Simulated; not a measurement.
P (black phosphorus): measured values beside static-lattice DFT from the program (plane waves, PAW), each functional on its own relaxed cell.

Basis and source of the measured values:
- V: temperature not stated; as given in S. Appalakondaiah, G. Vaitheeswaran, S. Lebègue et al., Physical Review B (2012), arXiv:1211.3512
- B₀: room temperature; as given in Hermann Muhammad, Mohamed Mezouar, Gaston Garbarino et al., Nanoscale (2024), arXiv:2307.07533
- gap: temperature not stated; as given in arXiv:1807.05623

```
quantity     measured    LDA    PBE  PBE+D3(BJ)  PBEsol  r²SCAN
-----------  --------  -----  -----  ----------  ------  ------
V (Å³/atom)     18.97  17.35  21.34       17.62   17.92   20.71
B₀ (GPa)         29.8      –    7.3           –    21.0    16.5
gap (eV)         0.35   0.00   0.14        0.00    0.00    0.25
```

Where the basis is not the static lattice, differences also hold thermal and zero-point effects, which the calculations leave out.

Weakly bound layers, chains or molecules computed without a dispersion correction, so cells and soft constants are ill determined: P, black phosphorus with LDA; P, black phosphorus with PBE; P, black phosphorus with PBEsol; P, black phosphorus with r²SCAN. All cells were relaxed under the symmetry of their starts (and spin orders); stability against distortions was not tested throughout.

Potentials: the later of the program's two PAW sets.

The program is a plane-wave DFT code.
